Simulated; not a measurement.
With the unnamed program at the LDA level (PAW), AlCo in the CsCl type structure (Pm-3m) relaxes to a = 2.794 Å. Its formation energy from the elements is -65 kJ/mol-atom, with no fitted shifts.

Electronic character: metallic (no gap).

The bulk modulus is 208 GPa. The relaxed-ion elastic constants in GPa are C11 = 326, C12 = 148, C44 = 158. The elastic constants imply a Debye temperature near 653 K. The highest mode at Γ lies at 346 cm^-1.

Measured, for comparison: a (Å) 2.861 [room temperature; as given in arXiv:1910.09660] against 2.794; B₀ (GPa) 162 [room temperature; as given in arXiv:1910.09660] against 208; ΔH_f (eV/atom) -0.54 [room temperature; 298 K; as given in Amanda Wang, Ryan Kingsbury, Matthew McDermott et al., Scientific Reports (2021), doi:10.1038/s41598-021-94550-5] against -0.68. The calculation is for a static lattice.

Symmetry was held in the LDA relaxation; of distortions, only those at the zone centre were tested. The run is not spin-polarised. As this level gives no gap, shear constants depend on the k-mesh and smearing (Fermi–Dirac, 0.1 eV here). As this level gives no gap, phonon frequencies hold no LO–TO term and depend on the k-mesh and smearing (Fermi–Dirac, 0.1 eV here). The references are the lowest solids computed at this level, not always the standard phases.

Potentials: the later of the program's two PAW sets.
